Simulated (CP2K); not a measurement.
# r2SCAN/TZV2P-MOLOPT-SCAN-GTH (core potential) run of CO (carbon monoxide)

Aim: the vertical ionisation energy of CO (carbon monoxide) at r2SCAN/TZV2P-MOLOPT-SCAN-GTH (core potential), from 2 runs. 

The results are computed with CP2K 2026.2.

3 further runs of the same task are left out: 1 that didn't finish, 2 set aside as unsound or not needed.

**The experiment to reproduce.**

NIST CCCBDB quotes, for the gas: vertical ionisation energy 14.01 eV; dipole moment 0.11 D.

The results are compared with them further down.

### 1 Starting point

CO has 2 atoms, charge 0, and is taken as a singlet. SMILES: `[C-]#[O+]`. The coordinates come from a PBE0-D4/def2-TZVP relaxation.

Bond lengths: C1–O2 1.123 Å.

### 2 The energy at r2SCAN/TZV2P-MOLOPT-SCAN-GTH (core potential)

gas.inp

```
&GLOBAL
   PROJECT gas
   RUN_TYPE ENERGY
   PRINT_LEVEL MEDIUM
&END GLOBAL

&FORCE_EVAL
   METHOD Quickstep
   &DFT
      BASIS_SET_FILE_NAME BASIS_MOLOPT_UZH
      POTENTIAL_FILE_NAME POTENTIAL_UZH
      &QS
         METHOD GPW
         EPS_DEFAULT 1.0E-10
      &END QS
      ! real-space grids
      &MGRID
         CUTOFF 550
         REL_CUTOFF 50
         NGRIDS 4
      &END MGRID
      ! isolated system
      &POISSON
         PERIODIC NONE
         POISSON_SOLVER MULTIPOLE
      &END POISSON
      &SCF
         SCF_GUESS ATOMIC
         EPS_SCF 1.0E-06
         MAX_SCF 50
         &OT
            MINIMIZER DIIS
            PRECONDITIONER FULL_ALL
         &END OT
         &OUTER_SCF
            EPS_SCF 1.0E-06
            MAX_SCF 10
         &END OUTER_SCF
      &END SCF
      ! exchange and correlation
      &XC
         &XC_FUNCTIONAL
            &MGGA_X_R2SCAN
            &END MGGA_X_R2SCAN
            &MGGA_C_R2SCAN
            &END MGGA_C_R2SCAN
         &END XC_FUNCTIONAL
      &END XC
      &PRINT
         &MOMENTS
            PERIODIC F
            REFERENCE COM
            MAX_MOMENT 1
         &END MOMENTS
         &MO_CUBES
            NLUMO 3
            NHOMO -1
            WRITE_CUBE F
         &END MO_CUBES
         &HIRSHFELD OFF
         &END HIRSHFELD
      &END PRINT
   &END DFT
   &SUBSYS
      &CELL
         ABC 8 7.3 7.5
         PERIODIC NONE
      &END CELL
      &COORD
         C      0.479900    -0.155100     0.247200
         O     -0.479900     0.155100    -0.247200
      &END COORD
      &TOPOLOGY
         &CENTER_COORDINATES
         &END CENTER_COORDINATES
      &END TOPOLOGY
      &KIND C
         BASIS_SET TZV2P-MOLOPT-SCAN-GTH-q4
         POTENTIAL GTH-SCAN-q4
      &END KIND
      &KIND O
         BASIS_SET TZV2P-MOLOPT-SCAN-GTH-q6
         POTENTIAL GTH-SCAN-q6
      &END KIND
   &END SUBSYS
&END FORCE_EVAL
```

Launch:

```console
$ OMP_NUM_THREADS=1 cp2k.psmp -i gas.inp -o gas.out
```

Log:

```text
CP2K| version string:                                       CP2K version 2026.2
[...]
 GLOBAL| Method name                                                        CP2K
[...]
 GLOBAL| Run type                                                         ENERGY
[...]
 DFT| Spin restricted Kohn-Sham (RKS) calculation                            RKS
 DFT| Multiplicity                                                             1
[...]
 DFT| Charge                                                                   0
[...]
 FUNCTIONAL| MGGA_X_R2SCAN:
[...]
 FUNCTIONAL| MGGA_C_R2SCAN:
[...]
 QS| Method:                                                                 GPW
[...]
 QS| Density cutoff [a.u.]:                                                275.0
[...]
 QS| Relative density cutoff [a.u.]:                                        25.0
[...]
                             - Atoms:                                          2
[...]
                             - Spherical basis functions:                     58
[...]
 Number of electrons:                                                         10
[...]
     1 OT DIIS     0.15E+00    0.9     0.19605374       -20.8464935260 -2.08E+01
[...]
    14 OT DIIS     0.15E+00    1.0     0.00000095       -21.6444829066 -2.10E-10
  *** SCF run converged in    14 steps ***
[...]
  Overlap energy of the core charge distribution:               0.00000296907154
  Self energy of the core charge distribution:                -55.72778575558421
  Core Hamiltonian energy:                                     15.70579627471162
  Hartree energy:                                              23.44624814325617
  Exchange-correlation energy:                                 -5.06874453803487
  Total energy:                                               -21.64448290657974
[...]
                     Mulliken Population Analysis
 #  Atom  Element  Kind  Atomic population                           Net charge
       1     C        1          3.890984                              0.109016
       2     O        2          6.109016                             -0.109016
 # Total charge                             10.000000                 -0.000000
[...]
  Dipole moment [Debye]
    X= -0.1641574E+00 Y=  0.5333689E-01 Z= -0.8519366E-01  Total=      0.1924849
[...]
 WARNING : did not converge in ot_eigensolver
 number of iterations          299  exceeded maximum
 current gradient / target gradient   7.3188577499111375E-004  /    1.0000000000000001E-005
[...]
 HOMO - LUMO gap [eV] :    7.883000
 ENERGY| Total FORCE_EVAL ( QS ) energy [hartree]            -21.644482906579743
[...]
```

Wall time 17 s (1 thread of Arm Neoverse V2, shared host); peak memory 0.66 GiB.

### 3 The doublet cation at the same level

job.inp

```
&global
  project job
  run_type ENERGY
  print_level MEDIUM
&end global

&force_eval
  method Quickstep
  &dft
    basis_set_file_name BASIS_MOLOPT_UZH
    potential_file_name POTENTIAL_UZH
    charge 1
    multiplicity 2
    uks T
    &qs
      method GPW
      eps_default 1.0E-10
    &end qs
    &mgrid
      cutoff 550
      rel_cutoff 50
      ngrids 4
    &end mgrid
    &poisson
      periodic NONE
      poisson_solver MULTIPOLE
    &end poisson
    &scf
      scf_guess ATOMIC
      eps_scf 1.0E-06
      max_scf 40
      &ot
        minimizer CG
        preconditioner FULL_ALL
      &end ot
      &outer_scf
        eps_scf 1.0E-06
        max_scf 10
      &end outer_scf
    &end scf
    &xc
      &xc_functional
        &mgga_x_r2scan
        &end mgga_x_r2scan
        &mgga_c_r2scan
        &end mgga_c_r2scan
      &end xc_functional
    &end xc
    &print
      &moments
        periodic F
        reference COM
        max_moment 1
      &end moments
      &mo_cubes
        nlumo 5
        nhomo -1
        write_cube F
      &end mo_cubes
      &hirshfeld OFF
      &end hirshfeld
    &end print
  &end dft
  &subsys
    &cell
      abc 8 7.3 7.5
      periodic NONE
    &end cell
    &coord
      C      0.479900    -0.155100     0.247200
      O     -0.479900     0.155100    -0.247200
    &end coord
    &topology
      &center_coordinates
      &end center_coordinates
    &end topology
    &kind C
      basis_set TZV2P-MOLOPT-SCAN-GTH-q4
      potential GTH-SCAN-q4
    &end kind
    &kind O
      basis_set TZV2P-MOLOPT-SCAN-GTH-q6
      potential GTH-SCAN-q6
    &end kind
  &end subsys
&end force_eval
```

Launch:

```console
$ OMP_NUM_THREADS=1 cp2k.psmp -i job.inp > job.out 2>&1
```

Log, shortened:

```text
CP2K| version string:                                       CP2K version 2026.2
[...]
 GLOBAL| Method name                                                        CP2K
[...]
 GLOBAL| Run type                                                         ENERGY
[...]
 DFT| Spin unrestricted (spin-polarized) Kohn-Sham calculation               UKS
 DFT| Multiplicity                                                             2
[...]
 DFT| Charge                                                                   1
[...]
 FUNCTIONAL| MGGA_X_R2SCAN:
[...]
 FUNCTIONAL| MGGA_C_R2SCAN:
[...]
 QS| Method:                                                                 GPW
[...]
 QS| Density cutoff [a.u.]:                                                275.0
[...]
 QS| Relative density cutoff [a.u.]:                                        25.0
[...]
                             - Atoms:                                          2
[...]
                             - Spherical basis functions:                     58
[...]
 Number of electrons:                                                          5
[...]
     1 OT CG       0.15E+00    1.8     0.12147027       -20.1604004106 -2.02E+01
[...]
     2 OT CG       0.92E-01    2.0     0.00000087       -21.1412763714 -1.24E-11
  *** SCF run converged in     2 steps ***
[...]
  Overlap energy of the core charge distribution:               0.00000296907154
  Self energy of the core charge distribution:                -55.72778575558421
  Core Hamiltonian energy:                                     15.24562216110532
  Hartree energy:                                              24.07820668784862
  Exchange-correlation energy:                                 -4.73732243384473
  Total energy:                                               -21.14127637140345
[...]
                     Mulliken Population Analysis
 #  Atom  Element  Kind  Atomic population (alpha,beta) Net charge  Spin moment
       1     C        1         2.166496     1.044912     0.788592     1.121584
       2     O        2         2.833504     2.955088     0.211408    -0.121584
 # Total charge and spin        5.000000     4.000000     1.000000     1.000000
[...]
  Dipole moment [Debye]
    X=  0.2353580E+01 Y= -0.7620910E+00 Z=  0.1213463E+01  Total=      2.7554699
[...]
 HOMO - LUMO gap [eV] :    5.319461
 ENERGY| Total FORCE_EVAL ( QS ) energy [hartree]            -21.141276371403453
[...]
```

Run time: 2.2 min. Hardware: 1 thread of Arm Neoverse V2, shared host; peak memory 0.85 GiB.

### 4 Outcome

Level: r2SCAN/TZV2P-MOLOPT-SCAN-GTH (core potential).

```
                                          quantity         value
                          singlet CO: total energy  -21.64448 Eh
                         singlet CO: dipole moment        0.19 D
                           singlet CO: HOMO energy      -9.45 eV
                           singlet CO: LUMO energy      -1.56 eV
                         singlet CO: HOMO–LUMO gap       7.88 eV
                      doublet cation: total energy  -21.14128 Eh
doublet cation: HOMO energy (highest over α and β)     -22.33 eV
 doublet cation: LUMO energy (lowest over α and β)     -17.01 eV
                              doublet cation: ⟨S²⟩         0.786
vertical ionisation energy (to the doublet cation)     13.693 eV
```

**Reading.** The vertical ionisation energy comes to 13.69 eV (316 kcal/mol). −ε(HOMO) before ionisation, 9.45 eV, is 4.25 eV below this ionisation energy. The measured vertical value is 14.01 eV (NIST CCCBDB): this level is 0.32 eV (2.3 %) too low. At r2SCAN/TZV2P-MOLOPT-SCAN-GTH: The measured dipole moment is 0.11 D (NIST CCCBDB); the computed value is 0.08 D (75 %) too high.
